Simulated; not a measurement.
# AlSiH (singlet): correlated methods under varied settings at distance Al2–H3 = 1.712 Å, part 2 of 2

Gaussian basis; the settings change from run to run. The steps go on from the part before.

### 7 MRCISD+Q(relaxed)(4,2)/cc-pVDZ

in.yaml reads:

```yaml
crystal:
  periodic: [false, false, false]
  atoms:
    - {symbol: Si, position_ang: [0.000000, 0.000000, 2.139869]}
    - {symbol: Al, position_ang: [0.000000, 0.000000, -0.213935]}
    - {symbol: H, position_ang: [0.000000, 0.000000, -1.925935]}
basis:
  gaussian: {orbitals: cc-pVDZ}
correlation: {method: fic_mrcisd_q_relaxed, electrons: valence, active_space: {window: {electrons: 4, orbitals: 2}}}
```

Run with:

```
> dft run in.yaml --threads 1 --pin off --events-out ev --progress --plain --max-ram 2393MiB
```

The program printed, cut to the lines that bear on the results:

```text
Functional definition: HF
  name "HF"
  cite "Fock, Z. Phys. 61, 126 (1930) doi:10.1007/BF01340294"
  parent pbe
[...]
409 factors; integrals over basis functions are off by at most 8.6e-4 eV
[...]
mean field -14457.48640663 eV, -531.3028258074 hartree, gradient 1.9e-6 eV, S^2 0.000000; 7 other end points of the search recorded, 0 dependent functions left out; unrestricted orbitals would lower it
reference -14457.48640663 eV, -531.3028258074 hartree; 14, 14 occupied and 27, 27 virtual orbitals, 409 factors
state -14457.48640663 eV, -531.3028258074 hartree
contracted CI cycle   1: correlation 0.00000000 eV, 0.0000000000 hartree, residual 1.23e1 eV
contracted CI cycle   2: correlation -3.92460700 eV, -0.1442266470 hartree, residual 2.15e0 eV
contracted CI cycle   3: correlation -4.09337208 eV, -0.1504286493 hartree, residual 7.54e-1 eV
contracted CI cycle   4: correlation -4.11346255 eV, -0.1511669606 hartree, residual 2.96e-1 eV
contracted CI cycle   5: correlation -4.11695289 eV, -0.1512952282 hartree, residual 1.44e-1 eV
contracted CI cycle   6: correlation -4.11800641 eV, -0.1513339443 hartree, residual 9.12e-2 eV
contracted CI cycle   7: correlation -4.11843289 eV, -0.1513496171 hartree, residual 6.14e-2 eV
contracted CI cycle   8: correlation -4.11858398 eV, -0.1513551696 hartree, residual 3.51e-2 eV
contracted CI cycle   9: correlation -4.11862573 eV, -0.1513567038 hartree, residual 1.75e-2 eV
contracted CI cycle  10: correlation -4.11863507 eV, -0.1513570470 hartree, residual 7.42e-3 eV
contracted CI cycle  11: correlation -4.11863691 eV, -0.1513571148 hartree, residual 3.47e-3 eV
contracted CI cycle  12: correlation -4.11863731 eV, -0.1513571293 hartree, residual 1.64e-3 eV
contracted CI cycle  13: correlation -4.11863739 eV, -0.1513571323 hartree, residual 6.99e-4 eV
state -14457.48640663 eV, -531.3028258074 hartree; corrected -14462.21470384 eV, -531.4765875247 hartree
WARN: 2 active orbitals are nearly empty or full. The corrections depend on them more than the energy does, and are more stable in an active space without them
Total energy: -14462.21470384 eV, -531.4765875247 hartree
```

It took 1.2 s on 1 thread of Arm Neoverse V2, shared host.

From the report: 1 determinant; active occupations 2.00, 2.00. The report marks this result as in doubt.

### 8 BCCD(T) on RHF/cc-pVTZ

in.yaml reads:

```yaml
crystal:
  periodic: [false, false, false]
  atoms:
    - {symbol: Si, position_ang: [0.000000, 0.000000, 2.139869]}
    - {symbol: Al, position_ang: [0.000000, 0.000000, -0.213935]}
    - {symbol: H, position_ang: [0.000000, 0.000000, -1.925935]}
basis:
  gaussian: {orbitals: cc-pVTZ}
magnetization: {spin_polarized: false}
correlation: {method: bccd_t, electrons: outside_noble_gas}
accuracy: high
output: {forces: true}
```

Same command.

The program printed, cut to the lines that bear on the results:

```text
Functional definition: HF
  name "HF"
  cite "Fock, Z. Phys. 61, 126 (1930) doi:10.1007/BF01340294"
  parent pbe
[...]
1195 factors; integrals over basis functions are off by at most 3.6e-9 eV
[...]
mean field -14457.92967319 eV, -531.3191155532 hartree, gradient 1.0e-7 eV, S^2 0.000000; 3 other end points of the search recorded, 0 dependent functions left out; unrestricted orbitals would lower it
10 core orbitals not correlated: weight in the atoms' cores, before any rotation towards them, 1.000 or more for the frozen orbitals, at most 0.000 for the correlated occupied ones
reference -14457.92967319 eV, -531.3191155532 hartree; 4, 4 occupied and 68, 68 virtual orbitals, 1195 factors
second order -4.32528256 eV of doubles, -0.00000000 eV of singles
cycle   1  -4.92308114 eV  change   -6.0e-1 eV  update   8.8e-2
[...]
cycle  31  -5.24947895 eV  change  -3.0e-10 eV  update  3.6e-10
perturbative correction -0.30752624 eV, -0.0113013809 hartree
[...]
Total energy: -14463.48667839 eV, -531.5233317273 hartree
Atom 0 at     0.000000     0.000000     2.139869 Å, force    -0.000000    -0.000000     0.190346 eV/Å
Atom 1 at     0.000000     0.000000    -0.213935 Å, force     0.000000     0.000000    -1.381728 eV/Å
Atom 2 at     0.000000     0.000000    -1.925935 Å, force    -0.000000    -0.000000     1.191382 eV/Å
Dipole moment:     0.000000     0.000000    -0.220581 e Å
```

Run time: 16 s. Hardware: 1 thread of Arm Neoverse V2, shared host; peak memory 0.57 GiB.

From the report: correlation -5.5570 eV; largest double amplitude 0.13.

### 9 CCSDT on RHF/6-31G

Edit in.yaml of step 8 so:

```diff
@@ -7,6 +7,6 @@
 basis:
-  gaussian: {orbitals: cc-pVTZ}
+  gaussian: {orbitals: 6-31G}
 magnetization: {spin_polarized: false}
-correlation: {method: bccd_t, electrons: outside_noble_gas}
+correlation: {method: ccsdt, electrons: all, diis_vectors: 2}
 accuracy: high
-output: {forces: true}
+scf: {lower_state_search: light}
```

Same command.

The program printed, cut to the lines that bear on the results:

```text
Functional definition: HF
  name "HF"
  cite "Fock, Z. Phys. 61, 126 (1930) doi:10.1007/BF01340294"
  parent pbe
[...]
567 factors; integrals over basis functions are off by at most 3.5e-9 eV
[...]
mean field -14455.86772606 eV, -531.2433403935 hartree, gradient 2.7e-8 eV, S^2 0.000000; 6 other end points of the search recorded, 0 dependent functions left out; unrestricted orbitals would lower it
determinant -14455.86772606 eV, -531.2433403935 hartree, with singles and doubles -14458.77781053 eV, -531.3502840252 hartree
determinant -14451.45201216 eV, -531.0810659007 hartree, with singles and doubles -14455.04481823 eV, -531.2130990887 hartree
reference -14455.86772606 eV, -531.2433403935 hartree; 14, 14 occupied and 14, 14 virtual orbitals, 567 factors
second order -2.19514030 eV of doubles, -0.00000000 eV of singles
cycle   1  -2.60216024 eV  change   -4.1e-1 eV  update   9.9e-2
[...]
cycle 127  -3.07078312 eV  change   -1.8e-9 eV  update  7.6e-10
WARN: these amplitudes may be one of several solutions (largest doubles amplitude 0.63, level shift 0.00 eV)
Total energy: -14458.93850917 eV, -531.3561895915 hartree
```

It took 28 s on 1 thread of Arm Neoverse V2, shared host.

From the report: correlation -3.0708 eV; T1 0.014; largest double amplitude 0.63. The report flags that the cluster equations may have other roots.

### 10 CCSD on UHF/6-31G*

in.yaml reads:

```yaml
crystal:
  periodic: [false, false, false]
  atoms:
    - {symbol: Si, position_ang: [0.000000, 0.000000, 2.139869]}
    - {symbol: Al, position_ang: [0.000000, 0.000000, -0.213935]}
    - {symbol: H, position_ang: [0.000000, 0.000000, -1.925935]}
basis:
  gaussian: {orbitals: "6-31G*"}
magnetization: {spin_polarized: true, initial_magnetization: 0}
correlation: {method: ccsd, electrons: all, diis_vectors: 4}
```

The command is unchanged.

The program printed, cut to the lines that bear on the results:

```text
Functional definition: HF
  name "HF"
  cite "Fock, Z. Phys. 61, 126 (1930) doi:10.1007/BF01340294"
  parent pbe
[...]
362 factors; integrals over basis functions are off by at most 1.2e-3 eV
[...]
mean field -14457.35793671 eV, -531.2981046249 hartree, gradient 2.0e-6 eV, S^2 1.009364; 25 other end points of the search recorded, 0 dependent functions left out
determinant -14457.35793671 eV, -531.2981046249 hartree, with singles and doubles -14461.56972849 eV, -531.4528851181 hartree
determinant -14456.56960973 eV, -531.2691341428 hartree, with singles and doubles -14461.09043035 eV, -531.4352712362 hartree
determinant -14456.52603695 eV, -531.2675328726 hartree, with singles and doubles -14461.10657894 eV, -531.4358646859 hartree
determinant -14455.59845226 eV, -531.2334447639 hartree, with singles and doubles -14459.78612398 eV, -531.3873388614 hartree
[...]
determinant -14454.30772333 eV, -531.1860113509 hartree, with singles and doubles -14458.13398701 eV, -531.3266239473 hartree
determinant -14454.28960978 eV, -531.1853456900 hartree, with singles and doubles -14458.87838073 eV, -531.3539799121 hartree
determinant -14457.35793671 eV, -531.2981046249 hartree, with singles and doubles -14461.58046914 eV, -531.4532798295 hartree
determinant -14456.56960973 eV, -531.2691341428 hartree, with singles and doubles -14461.09513574 eV, -531.4354441562 hartree
determinant -14456.52603695 eV, -531.2675328726 hartree, with singles and doubles -14461.10839540 eV, -531.4359314398 hartree
reference -14457.35793671 eV, -531.2981046249 hartree; 14, 14 occupied and 26, 26 virtual orbitals, 362 factors
second order -3.38878464 eV of doubles, -0.00000000 eV of singles
cycle   1  -4.22253349 eV  change   -1.1e-6 eV  update   2.1e-6
WARN: the results are in doubt because among natural orbitals full CI differs from the method by +0.425 eV
Total energy: -14461.58047020 eV, -531.4532798684 hartree
In doubt: among natural orbitals full CI differs from the method by +0.425 eV
```

It took 16 s on 1 thread of Arm Neoverse V2, shared host.

From the report: ⟨S²⟩ of the determinant 1.009 (pure singlet: 0.00); correlation -4.2225 eV; T1 0.015; largest double amplitude 0.13. The determinant is far from a pure spin state, so its energy mixes those of several spin states (harmless only where they are near-degenerate, as at dissociation). The program marks this result as in doubt; its last lines say why.

### 11 The runs in one table

 † marks a result that the program doubts.

| level | correlated | functions | energy (eV) | time |
| --- | --- | --- | --- | --- |
| NEVPT2(2,9)/6-31G* † | all | 40 | -14460.4419 | 7.5 s |
| BCCD(T)/aug-cc-pVDZ (on r2SCAN orbitals) | outside noble gas | 63 | -14462.8722 | 13 s |
| NEVPT2(6,5)/6-31G | valence | 28 | -14458.0554 | 0.3 s |
| CCSDT on RHF/6-31G* † | outside noble gas | 40 | -14460.8788 | 6 s |
| CCSD/6-31G (on PBE0 orbitals) † | all | 28 | -14459.2402 | 7.5 s |
| MRCISD+Q(relaxed)(4,2)/cc-pVDZ † | valence | 41 | -14462.2147 | 1.2 s |
| BCCD(T) on RHF/cc-pVTZ | outside noble gas | 82 | -14463.4867 | 16 s |
| CCSDT on RHF/6-31G † | all | 28 | -14458.9385 | 28 s |
| CCSD on UHF/6-31G* † | all | 40 | -14461.5805 | 16 s |

### 12 Summary of results

This closing draws on all 2 parts.

| quantity | value |
| --- | --- |
| runs | 9 |
| quickest | NEVPT2(6,5)/6-31G, 0.3 s |
| slowest | CCSDT on RHF/6-31G †, 28 s |

What this shows: Total energies in different bases, with other cores or another treatment of relativity can't be set against each other. CCSDT on RHF/6-31G † took 92 times as long as NEVPT2(6,5)/6-31G; the jobs differ in more than the method.
